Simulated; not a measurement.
# AlNH₂ (triplet): PBE, BLYP, r2SCAN, PBE0, B3LYP, wB97M-V, B2PLYP over vertical spin and charge gaps, cc-pVDZ, part 2 of 3

Gaussian basis; cc-pVDZ, all electrons in the functionals, frozen cores in the correlation of double hybrids and RPA. The steps go on from the part before.

## (17) PBE0, charge 1, doublet

in.yaml reads:

```yaml
crystal:
  periodic: [false, false, false]
  atoms:
    - {symbol: Al, position_ang: [0.000000, 0.000000, 0.686473]}
    - {symbol: N, position_ang: [0.000000, 0.000000, -1.084932]}
    - {symbol: H, position_ang: [0.000000, 0.833405, -1.649784]}
    - {symbol: H, position_ang: [0.000000, -0.833405, -1.649784]}
basis:
  gaussian: {orbitals: cc-pVDZ}
total_charge: 1
magnetization: {spin_polarized: true, initial_magnetization: 1}
hamiltonian: {xc: {name: PBE0}}
output: {orbitals: {seedname: orbitals}}
```

On the command line:

```
$ dft run in.yaml --threads 1 --pin off --events-out ev --progress --plain --max-ram 4096MiB --backend cpu
```

What it wrote (excerpt; [...] marks lines left out):

```text
Functional definition: PBE0
  name "PBE0"
  cite "Adamo & Barone, J. Chem. Phys. 110, 6158 (1999) doi:10.1063/1.478522"
  cite "Perdew, Burke & Ernzerhof, Phys. Rev. Lett. 77, 3865 (1996) doi:10.1103/PhysRevLett.77.3865"
  parent pbe
[...]
404 factors; integrals over basis functions are off by at most 1.4e-3 eV
[...]
mean field -8106.38627324 eV, -297.9042008357 hartree, gradient 4.3e-5 eV, S^2 0.753412; 1 other end points of the search recorded, 0 dependent functions left out
reference -8106.38629792 eV, -297.9042017426 hartree; 11, 10 occupied and 31, 32 virtual orbitals, 404 factors
Total energy: -8106.38629792 eV, -297.9042017426 hartree
```

Wall time 1 s (1 thread of AMD EPYC 7R13, shared host).

From the report: ⟨S²⟩ of the determinant 0.753 (pure doublet: 0.75).

From charge 0, triplet: +137.2 kcal/mol.

## (18) PBE0, charge 1, quartet

Edit in.yaml of step 17 so:

```diff
@@ -10,4 +10,4 @@
 total_charge: 1
-magnetization: {spin_polarized: true, initial_magnetization: 1}
+magnetization: {spin_polarized: true, initial_magnetization: 3}
 hamiltonian: {xc: {name: PBE0}}
-output: {orbitals: {seedname: orbitals}}
+output: {forces: true, orbitals: {seedname: orbitals}}
```

Launched as before.

What it wrote:

```text
Functional definition: PBE0
  name "PBE0"
  cite "Adamo & Barone, J. Chem. Phys. 110, 6158 (1999) doi:10.1063/1.478522"
  cite "Perdew, Burke & Ernzerhof, Phys. Rev. Lett. 77, 3865 (1996) doi:10.1103/PhysRevLett.77.3865"
  parent pbe
  parameter a = 0.25
  parameter kappa = 0.804
  parameter beta = 0.06672455060314922
  exchange = (1 - a)*pbe_x(kappa = kappa, mu = beta*pi^2/3) + a*exact_x
  correlation = pbe_c(beta = beta)
404 factors; integrals over basis functions are off by at most 1.4e-3 eV
mean field evaluation 1: about -8094.0716 eV, gradient 4.2e1 eV
mean field evaluation 2: about -8088.6987 eV, gradient 5.2e1 eV
mean field evaluation 4: about -8102.3992 eV, gradient 3.2e-1 eV
mean field evaluation 8: about -8102.4886 eV, gradient 3.1e-2 eV
mean field evaluation 16: about -8102.4886 eV, gradient 3.5e-5 eV
mean field -8102.48859125 eV, -297.7609636644 hartree, gradient 1.4e-5 eV, S^2 3.752722; 1 other end points of the search recorded, 0 dependent functions left out
the calculation of the forces begins
reference -8102.48861893 eV, -297.7609646815 hartree; 12, 9 occupied and 30, 33 virtual orbitals, 404 factors
Total energy: -8102.48861893 eV, -297.7609646815 hartree
Atom 0 at     0.000000     0.000000     0.686473 Å, force    -0.000000     0.000000     4.637225 eV/Å
Atom 1 at     0.000000     0.000000    -1.084932 Å, force     0.000000    -0.000000    -2.744726 eV/Å
Atom 2 at     0.000000     0.833405    -1.649784 Å, force    -0.000000     0.941669    -0.946250 eV/Å
Atom 3 at     0.000000    -0.833405    -1.649784 Å, force     0.000000    -0.941669    -0.946250 eV/Å
Dipole moment:     0.000000     0.000000    -0.508091 e Å
```

Run time: 1.2 s. Hardware: 1 thread of AMD EPYC 7R13, shared host.

From the report: ⟨S²⟩ of the determinant 3.753 (pure quartet: 3.75).

From charge 0, triplet: +227.0 kcal/mol.

The fields below are evaluated on a grid from the run's orbitals.

Frontier orbitals at PBE0/cc-pVDZ (alpha spin), with the share of their density that lies nearest to each atom:

| orbital | energy (eV) | lies on |
| --- | --- | --- |
| HOMO-1 | -13.93 | Al1 89 %; N2 8 % |
| HOMO | -9.79 | Al1 85 % |
| LUMO | -7.41 | Al1 87 %; N2 9 % |

ELF in a plane through or near 4 of the atoms.

Ten even steps from '0' (0.00) to '9' (1.00):
```
0000000000000000000000000000
0000000000000000000000000000
0000000000000000134443200000
0000000000000000367877520000
0000000001221000479999963000
0000000026775200489999984100
0000000169999711479999986200
0000000279999843454568985200
0000000047999777312312664100
0000000013687478337651352100
0000000013686278337761352100
0000000037999877314422564100
0000000279999843454579986200
0000000169999711479999986200
0000000026886200489999985100
0000000001321000479999963000
0000000000000000368887520000
0000000000000000134443200000
0000000000000000000000000000
0000000000000000000000000000
```
The map spans 8.4 Å across and 6.9 Å up, centred on the molecule. Atoms in the plane (x, y in Å): Al1 (1.6, 0.0), N2 (-0.2, 0.0), H3 (-0.7, 0.8), H4 (-0.7, -0.8).

On the surface of density 0.002 e/bohr³ the electrostatic potential runs from 4.33 to 8.57 V.

The spin density lies nearest to Al1 59 %; N2 32 %.

## (19) B3LYP, charge 0, triplet

Edit in.yaml of step 18 so:

```diff
@@ -9,5 +9,3 @@
   gaussian: {orbitals: cc-pVDZ}
-total_charge: 1
-magnetization: {spin_polarized: true, initial_magnetization: 3}
-hamiltonian: {xc: {name: PBE0}}
-output: {forces: true, orbitals: {seedname: orbitals}}
+magnetization: {spin_polarized: true, initial_magnetization: 2}
+hamiltonian: {xc: {name: B3LYP}}
```

The command is unchanged.

What it wrote (excerpt; [...] marks lines left out):

```text
Functional definition: B3LYP
  name "B3LYP"
  cite "Stephens, Devlin, Chabalowski & Frisch, J. Phys. Chem. 98, 11623 (1994) doi:10.1021/j100096a001"
  cite "Becke, Phys. Rev. A 38, 3098 (1988) doi:10.1103/PhysRevA.38.3098"
  cite "Lee, Yang & Parr, Phys. Rev. B 37, 785 (1988) doi:10.1103/PhysRevB.37.785"
  cite "Vosko, Wilk & Nusair, Can. J. Phys. 58, 1200 (1980) doi:10.1139/p80-159"
[...]
404 factors; integrals over basis functions are off by at most 1.4e-3 eV
[...]
mean field -8117.62932768 eV, -298.3173754654 hartree, gradient 1.9e-5 eV, S^2 2.002285; 1 other end points of the search recorded, 0 dependent functions left out
reference -8117.62950990 eV, -298.3173821621 hartree; 12, 10 occupied and 30, 32 virtual orbitals, 404 factors
Total energy: -8117.62950990 eV, -298.3173821621 hartree
```

It took 1 s on 1 thread of AMD EPYC 7R13, shared host.

From the report: ⟨S²⟩ of the determinant 2.002 (pure triplet: 2.00).

## (20) B3LYP, charge 0, singlet

Edit in.yaml of step 19 so:

```diff
@@ -9,3 +9,2 @@
   gaussian: {orbitals: cc-pVDZ}
-magnetization: {spin_polarized: true, initial_magnetization: 2}
 hamiltonian: {xc: {name: B3LYP}}
```

Launched as before.

What it wrote (excerpt; [...] marks lines left out):

```text
Functional definition: B3LYP
  name "B3LYP"
  cite "Stephens, Devlin, Chabalowski & Frisch, J. Phys. Chem. 98, 11623 (1994) doi:10.1021/j100096a001"
  cite "Becke, Phys. Rev. A 38, 3098 (1988) doi:10.1103/PhysRevA.38.3098"
  cite "Lee, Yang & Parr, Phys. Rev. B 37, 785 (1988) doi:10.1103/PhysRevB.37.785"
  cite "Vosko, Wilk & Nusair, Can. J. Phys. 58, 1200 (1980) doi:10.1139/p80-159"
[...]
404 factors; integrals over basis functions are off by at most 1.4e-3 eV
[...]
mean field -8120.18808288 eV, -298.4114079848 hartree, gradient 4.0e-5 eV, S^2 0.000000; 0 other end points of the search recorded, 0 dependent functions left out
reference -8120.18827285 eV, -298.4114149660 hartree; 11, 11 occupied and 31, 31 virtual orbitals, 404 factors
Total energy: -8120.18827285 eV, -298.4114149660 hartree
```

It took 0.51 s on 1 thread of AMD EPYC 7R13, shared host.

From charge 0, triplet: -59.0 kcal/mol.

## (21) B3LYP, charge 0, quintet

Edit in.yaml of step 20 so:

```diff
@@ -9,2 +9,3 @@
   gaussian: {orbitals: cc-pVDZ}
+magnetization: {spin_polarized: true, initial_magnetization: 4}
 hamiltonian: {xc: {name: B3LYP}}
```

Launched as before.

What it wrote (excerpt; [...] marks lines left out):

```text
Functional definition: B3LYP
  name "B3LYP"
  cite "Stephens, Devlin, Chabalowski & Frisch, J. Phys. Chem. 98, 11623 (1994) doi:10.1021/j100096a001"
  cite "Becke, Phys. Rev. A 38, 3098 (1988) doi:10.1103/PhysRevA.38.3098"
  cite "Lee, Yang & Parr, Phys. Rev. B 37, 785 (1988) doi:10.1103/PhysRevB.37.785"
  cite "Vosko, Wilk & Nusair, Can. J. Phys. 58, 1200 (1980) doi:10.1139/p80-159"
[...]
404 factors; integrals over basis functions are off by at most 1.4e-3 eV
[...]
mean field -8112.93477926 eV, -298.1448539932 hartree, gradient 1.8e-5 eV, S^2 6.002642; 0 other end points of the search recorded, 0 dependent functions left out
reference -8112.93496982 eV, -298.1448609961 hartree; 13, 9 occupied and 29, 33 virtual orbitals, 404 factors
Total energy: -8112.93496982 eV, -298.1448609961 hartree
```

Run time: 0.87 s. Hardware: 1 thread of AMD EPYC 7R13, shared host.

From the report: ⟨S²⟩ of the determinant 6.003 (pure quintet: 6.00).

From charge 0, triplet: +108.3 kcal/mol.

## (22) B3LYP, charge 1, doublet

Edit in.yaml of step 21 so:

```diff
@@ -9,3 +9,4 @@
   gaussian: {orbitals: cc-pVDZ}
-magnetization: {spin_polarized: true, initial_magnetization: 4}
+total_charge: 1
+magnetization: {spin_polarized: true, initial_magnetization: 1}
 hamiltonian: {xc: {name: B3LYP}}
```

The command is unchanged.

What it wrote (excerpt; [...] marks lines left out):

```text
Functional definition: B3LYP
  name "B3LYP"
  cite "Stephens, Devlin, Chabalowski & Frisch, J. Phys. Chem. 98, 11623 (1994) doi:10.1021/j100096a001"
  cite "Becke, Phys. Rev. A 38, 3098 (1988) doi:10.1103/PhysRevA.38.3098"
  cite "Lee, Yang & Parr, Phys. Rev. B 37, 785 (1988) doi:10.1103/PhysRevB.37.785"
  cite "Vosko, Wilk & Nusair, Can. J. Phys. 58, 1200 (1980) doi:10.1139/p80-159"
[...]
404 factors; integrals over basis functions are off by at most 1.4e-3 eV
[...]
mean field -8111.79946674 eV, -298.1031320274 hartree, gradient 3.5e-5 eV, S^2 0.752353; 1 other end points of the search recorded, 0 dependent functions left out
reference -8111.79965029 eV, -298.1031387728 hartree; 11, 10 occupied and 31, 32 virtual orbitals, 404 factors
Total energy: -8111.79965029 eV, -298.1031387728 hartree
```

It took 1 s on 1 thread of AMD EPYC 7R13, shared host.

From the report: ⟨S²⟩ of the determinant 0.752 (pure doublet: 0.75).

From charge 0, triplet: +134.4 kcal/mol.

## (23) B3LYP, charge 1, quartet

Edit in.yaml of step 22 so:

```diff
@@ -10,3 +10,3 @@
 total_charge: 1
-magnetization: {spin_polarized: true, initial_magnetization: 1}
+magnetization: {spin_polarized: true, initial_magnetization: 3}
 hamiltonian: {xc: {name: B3LYP}}
```

Launched as before.

What it wrote (excerpt; [...] marks lines left out):

```text
Functional definition: B3LYP
  name "B3LYP"
  cite "Stephens, Devlin, Chabalowski & Frisch, J. Phys. Chem. 98, 11623 (1994) doi:10.1021/j100096a001"
  cite "Becke, Phys. Rev. A 38, 3098 (1988) doi:10.1103/PhysRevA.38.3098"
  cite "Lee, Yang & Parr, Phys. Rev. B 37, 785 (1988) doi:10.1103/PhysRevB.37.785"
  cite "Vosko, Wilk & Nusair, Can. J. Phys. 58, 1200 (1980) doi:10.1139/p80-159"
[...]
404 factors; integrals over basis functions are off by at most 1.4e-3 eV
[...]
mean field -8107.70208795 eV, -297.9525561342 hartree, gradient 1.5e-5 eV, S^2 3.752515; 1 other end points of the search recorded, 0 dependent functions left out
reference -8107.70227722 eV, -297.9525630897 hartree; 12, 9 occupied and 30, 33 virtual orbitals, 404 factors
Total energy: -8107.70227722 eV, -297.9525630897 hartree
```

Run time: 1 s. Hardware: 1 thread of AMD EPYC 7R13, shared host.

From the report: ⟨S²⟩ of the determinant 3.753 (pure quartet: 3.75).

From charge 0, triplet: +228.9 kcal/mol.

## (24) wB97M-V, charge 0, triplet

Edit in.yaml of step 23 so:

```diff
@@ -9,4 +9,4 @@
   gaussian: {orbitals: cc-pVDZ}
-total_charge: 1
-magnetization: {spin_polarized: true, initial_magnetization: 3}
-hamiltonian: {xc: {name: B3LYP}}
+magnetization: {spin_polarized: true, initial_magnetization: 2}
+hamiltonian: {xc: {name: wB97M-V}}
+output: {forces: true, orbitals: {seedname: orbitals}}
```

Launched as before.

What it wrote:

```text
Functional definition: wB97M-V
  name "wB97M-V"
  cite "Mardirossian & Head-Gordon, J. Chem. Phys. 144, 214110 (2016) doi:10.1063/1.4952647"
  cite "Becke, J. Chem. Phys. 107, 8554 (1997) doi:10.1063/1.475007"
  cite "Vydrov & Van Voorhis, J. Chem. Phys. 133, 244103 (2010) doi:10.1063/1.3521275"
  # Of w^i u^j: cxij and so on, Table III.
  parameter omega = 0.3/bohr
  parameter cx = 0.15
  parameter cx01 = 1.007
  parameter cx10 = 0.259
  parameter css00 = 0.443
  parameter css04 = -1.437
  parameter css10 = -4.535
  parameter css20 = -3.390
  parameter css43 = 4.278
  parameter cos00 = 1.000
  parameter cos10 = 1.358
  parameter cos20 = 2.924
  parameter cos21 = -8.812
  parameter cos60 = -1.390
  parameter cos61 = 9.142
  parameter b = 6.0
  parameter c = 0.01
  gx(w, u) = 1 - cx + cx01*u + cx10*w
  gss(w, u) = css00 + css04*u^4 + css10*w + css20*w^2 + css43*w^4*u^3
  gos(w, u) = cos00 + cos10*w + (cos20 + cos21*u)*w^2 + (cos60 + cos61*u)*w^6
  exchange = spin_sum(e_x_unif_sr(omega)*gx(b97_w, b97_u_x)) + cx*exact_x_sr(omega) + exact_x_lr(omega)
  correlation = spin_sum(e_c_pw_mod_same_spin*gss(b97_w, b97_u_same))
      + integral(e_c_pw_mod_opposite_spin*gos(b97_w_opposite, b97_u_opposite)) + vv10(b, c)
404 factors; integrals over basis functions are off by at most 1.4e-3 eV
136 factors; integrals over basis functions are off by at most 2.1e-5 eV
mean field evaluation 1: about -8111.2951 eV, gradient 3.1e1 eV
mean field evaluation 2: about -8109.3943 eV, gradient 3.7e1 eV
mean field evaluation 4: about -8115.7220 eV, gradient 5.8e-1 eV
mean field evaluation 8: about -8115.7799 eV, gradient 9.0e-2 eV
mean field evaluation 16: about -8115.7802 eV, gradient 4.6e-4 eV
mean field -8115.78022447 eV, -298.2494221758 hartree, gradient 2.5e-5 eV, S^2 2.002097; 1 other end points of the search recorded, 0 dependent functions left out
the calculation of the forces begins
reference -8115.78025790 eV, -298.2494234045 hartree; 12, 10 occupied and 30, 32 virtual orbitals, 404 factors
Total energy: -8115.78025790 eV, -298.2494234045 hartree
Atom 0 at     0.000000     0.000000     0.686473 Å, force    -0.000000     0.000000     0.547842 eV/Å
Atom 1 at     0.000000     0.000000    -1.084932 Å, force     0.000000     0.000000    -0.067855 eV/Å
Atom 2 at     0.000000     0.833405    -1.649784 Å, force    -0.000000     0.297000    -0.239994 eV/Å
Atom 3 at     0.000000    -0.833405    -1.649784 Å, force    -0.000000    -0.297000    -0.239994 eV/Å
Dipole moment:     0.000000     0.000000    -0.160139 e Å
```

It took 3.9 s on 1 thread of AMD EPYC 7R13, shared host.

From the report: ⟨S²⟩ of the determinant 2.002 (pure triplet: 2.00).

## (25) wB97M-V, charge 0, singlet

Edit in.yaml of step 24 so:

```diff
@@ -9,4 +9,3 @@
   gaussian: {orbitals: cc-pVDZ}
-magnetization: {spin_polarized: true, initial_magnetization: 2}
 hamiltonian: {xc: {name: wB97M-V}}
-output: {forces: true, orbitals: {seedname: orbitals}}
+output: {orbitals: {seedname: orbitals}}
```

Same command.

What it wrote (excerpt; [...] marks lines left out):

```text
Functional definition: wB97M-V
  name "wB97M-V"
  cite "Mardirossian & Head-Gordon, J. Chem. Phys. 144, 214110 (2016) doi:10.1063/1.4952647"
  cite "Becke, J. Chem. Phys. 107, 8554 (1997) doi:10.1063/1.475007"
  cite "Vydrov & Van Voorhis, J. Chem. Phys. 133, 244103 (2010) doi:10.1063/1.3521275"
  # Of w^i u^j: cxij and so on, Table III.
[...]
  gx(w, u) = 1 - cx + cx01*u + cx10*w
[...]
404 factors; integrals over basis functions are off by at most 1.4e-3 eV
136 factors; integrals over basis functions are off by at most 2.1e-5 eV
[...]
mean field -8118.62347114 eV, -298.3539095639 hartree, gradient 4.1e-5 eV, S^2 0.000000; 0 other end points of the search recorded, 0 dependent functions left out
reference -8118.62350553 eV, -298.3539108275 hartree; 11, 11 occupied and 31, 31 virtual orbitals, 404 factors
Total energy: -8118.62350553 eV, -298.3539108275 hartree
```

Run time: 1.6 s. Hardware: 1 thread of AMD EPYC 7R13, shared host.

From charge 0, triplet: -65.6 kcal/mol.

## (26) wB97M-V, charge 0, quintet

Edit in.yaml of step 25 so:

```diff
@@ -9,2 +9,3 @@
   gaussian: {orbitals: cc-pVDZ}
+magnetization: {spin_polarized: true, initial_magnetization: 4}
 hamiltonian: {xc: {name: wB97M-V}}
```

The command is unchanged.

What it wrote (excerpt; [...] marks lines left out):

```text
Functional definition: wB97M-V
  name "wB97M-V"
  cite "Mardirossian & Head-Gordon, J. Chem. Phys. 144, 214110 (2016) doi:10.1063/1.4952647"
  cite "Becke, J. Chem. Phys. 107, 8554 (1997) doi:10.1063/1.475007"
  cite "Vydrov & Van Voorhis, J. Chem. Phys. 133, 244103 (2010) doi:10.1063/1.3521275"
  # Of w^i u^j: cxij and so on, Table III.
[...]
  gx(w, u) = 1 - cx + cx01*u + cx10*w
[...]
404 factors; integrals over basis functions are off by at most 1.4e-3 eV
136 factors; integrals over basis functions are off by at most 2.1e-5 eV
[...]
mean field -8110.97456958 eV, -298.0728176162 hartree, gradient 6.2e-5 eV, S^2 6.002568; 1 other end points of the search recorded, 0 dependent functions left out
reference -8110.97460107 eV, -298.0728187732 hartree; 13, 9 occupied and 29, 33 virtual orbitals, 404 factors
Total energy: -8110.97460107 eV, -298.0728187732 hartree
```

It took 3.3 s on 1 thread of AMD EPYC 7R13, shared host.

From the report: ⟨S²⟩ of the determinant 6.003 (pure quintet: 6.00).

From charge 0, triplet: +110.8 kcal/mol.

## (27) wB97M-V, charge 1, doublet

Edit in.yaml of step 26 so:

```diff
@@ -9,3 +9,4 @@
   gaussian: {orbitals: cc-pVDZ}
-magnetization: {spin_polarized: true, initial_magnetization: 4}
+total_charge: 1
+magnetization: {spin_polarized: true, initial_magnetization: 1}
 hamiltonian: {xc: {name: wB97M-V}}
```

Same command.

What it wrote (excerpt; [...] marks lines left out):

```text
Functional definition: wB97M-V
  name "wB97M-V"
  cite "Mardirossian & Head-Gordon, J. Chem. Phys. 144, 214110 (2016) doi:10.1063/1.4952647"
  cite "Becke, J. Chem. Phys. 107, 8554 (1997) doi:10.1063/1.475007"
  cite "Vydrov & Van Voorhis, J. Chem. Phys. 133, 244103 (2010) doi:10.1063/1.3521275"
  # Of w^i u^j: cxij and so on, Table III.
[...]
  gx(w, u) = 1 - cx + cx01*u + cx10*w
[...]
404 factors; integrals over basis functions are off by at most 1.4e-3 eV
136 factors; integrals over basis functions are off by at most 2.1e-5 eV
[...]
mean field -8110.22974526 eV, -298.0454458271 hartree, gradient 2.2e-5 eV, S^2 0.751767; 1 other end points of the search recorded, 0 dependent functions left out
reference -8110.22978138 eV, -298.0454471544 hartree; 11, 10 occupied and 31, 32 virtual orbitals, 404 factors
Total energy: -8110.22978138 eV, -298.0454471544 hartree
```

Run time: 4 s. Hardware: 1 thread of AMD EPYC 7R13, shared host.

From the report: ⟨S²⟩ of the determinant 0.752 (pure doublet: 0.75).

From charge 0, triplet: +128.0 kcal/mol.

## (28) wB97M-V, charge 1, quartet

Edit in.yaml of step 27 so:

```diff
@@ -10,4 +10,4 @@
 total_charge: 1
-magnetization: {spin_polarized: true, initial_magnetization: 1}
+magnetization: {spin_polarized: true, initial_magnetization: 3}
 hamiltonian: {xc: {name: wB97M-V}}
-output: {orbitals: {seedname: orbitals}}
+output: {forces: true, orbitals: {seedname: orbitals}}
```

Same command.

What it wrote:

```text
Functional definition: wB97M-V
  name "wB97M-V"
  cite "Mardirossian & Head-Gordon, J. Chem. Phys. 144, 214110 (2016) doi:10.1063/1.4952647"
  cite "Becke, J. Chem. Phys. 107, 8554 (1997) doi:10.1063/1.475007"
  cite "Vydrov & Van Voorhis, J. Chem. Phys. 133, 244103 (2010) doi:10.1063/1.3521275"
  # Of w^i u^j: cxij and so on, Table III.
  parameter omega = 0.3/bohr
  parameter cx = 0.15
  parameter cx01 = 1.007
  parameter cx10 = 0.259
  parameter css00 = 0.443
  parameter css04 = -1.437
  parameter css10 = -4.535
  parameter css20 = -3.390
  parameter css43 = 4.278
  parameter cos00 = 1.000
  parameter cos10 = 1.358
  parameter cos20 = 2.924
  parameter cos21 = -8.812
  parameter cos60 = -1.390
  parameter cos61 = 9.142
  parameter b = 6.0
  parameter c = 0.01
  gx(w, u) = 1 - cx + cx01*u + cx10*w
  gss(w, u) = css00 + css04*u^4 + css10*w + css20*w^2 + css43*w^4*u^3
  gos(w, u) = cos00 + cos10*w + (cos20 + cos21*u)*w^2 + (cos60 + cos61*u)*w^6
  exchange = spin_sum(e_x_unif_sr(omega)*gx(b97_w, b97_u_x)) + cx*exact_x_sr(omega) + exact_x_lr(omega)
  correlation = spin_sum(e_c_pw_mod_same_spin*gss(b97_w, b97_u_same))
      + integral(e_c_pw_mod_opposite_spin*gos(b97_w_opposite, b97_u_opposite)) + vv10(b, c)
404 factors; integrals over basis functions are off by at most 1.4e-3 eV
136 factors; integrals over basis functions are off by at most 2.1e-5 eV
mean field evaluation 1: about -8094.0100 eV, gradient 4.1e1 eV
mean field evaluation 2: about -8095.0602 eV, gradient 4.5e1 eV
mean field evaluation 4: about -8105.8308 eV, gradient 1.1e0 eV
mean field evaluation 8: about -8105.8978 eV, gradient 1.6e-2 eV
mean field evaluation 16: about -8105.8978 eV, gradient 3.5e-5 eV
mean field evaluation 32: about -8103.3981 eV, gradient 1.4e0 eV
mean field -8105.89778716 eV, -297.8862493032 hartree, gradient 9.8e-6 eV, S^2 3.752513; 3 other end points of the search recorded, 0 dependent functions left out
the calculation of the forces begins
reference -8105.89782126 eV, -297.8862505565 hartree; 12, 9 occupied and 30, 33 virtual orbitals, 404 factors
Total energy: -8105.89782126 eV, -297.8862505565 hartree
Atom 0 at     0.000000     0.000000     0.686473 Å, force    -0.000000     0.000000     4.628182 eV/Å
Atom 1 at     0.000000     0.000000    -1.084932 Å, force     0.000000     0.000000    -2.772384 eV/Å
Atom 2 at     0.000000     0.833405    -1.649784 Å, force    -0.000000     0.924332    -0.927899 eV/Å
Atom 3 at     0.000000    -0.833405    -1.649784 Å, force     0.000000    -0.924332    -0.927899 eV/Å
Dipole moment:     0.000000     0.000000    -0.507685 e Å
```

Run time: 6 s. Hardware: 1 thread of AMD EPYC 7R13, shared host.

From the report: ⟨S²⟩ of the determinant 3.753 (pure quartet: 3.75).

From charge 0, triplet: +227.9 kcal/mol.

(Continued in part 3 of 3.)
